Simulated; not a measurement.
Results of r²SCAN-D4 (plane waves, PAW) for bcc V.

Run with plane-wave cutoff 560 eV, 26×26×26 k mesh, Fermi–Dirac smearing 0.05 eV, no spin polarisation, scalar-relativistic PAW data made under PBE.

Energies at three volumes about the minimum:

```json
[
 {"V (Å³/atom)": "12.924", "E − E_lowest (meV/atom)": "3.26"},
 {"V (Å³/atom)": "13.187", "E − E_lowest (meV/atom)": "0.00"},
 {"V (Å³/atom)": "13.451", "E − E_lowest (meV/atom)": "3.19"}
]
```

Problem. Fit a parabola by hand: where is the minimum, what lattice constant follows, and what is the bulk modulus?

Solution. Slopes: (0.00 − 3.26)/(13.187 − 12.924) = -12.395 and (3.19 − 0.00)/(13.451 − 13.187) = 12.083 meV/Å³. Curvature E″ = 2 × (12.083 − (-12.395))/(13.451 − 12.924) = 92.896 meV/Å⁶. From the middle of the first interval, the slope vanishes at V0 = 13.0555 − (-12.395)/92.896 = 13.189 Å³/atom. B = V0 E″ = 13.189 × 92.896 meV/Å³ × 0.1602 GPa per meV/Å³ = 196 GPa. With 2 atoms in the cube, a = (2 × 13.189)^(1/3) = 2.977 Å. The full Birch–Murnaghan fit to all volumes gives V0 = 13.185 Å³/atom and B0 = 196 GPa.

Measured, for comparison: bulk modulus 161 GPa (corrected for temperature and zero-point phonon effects, sources range from 159 to 166; as tabulated in Levämäki et al. (2014), arXiv:1402.3671); lattice constant a 3.021 Å (static lattice: zero-point anharmonic expansion removed; as tabulated in Mejia-Rodriguez and Trickey (2018), arXiv:1807.09216). Computed less measured: bulk modulus +22 % (+18 % to +23 % over the range).
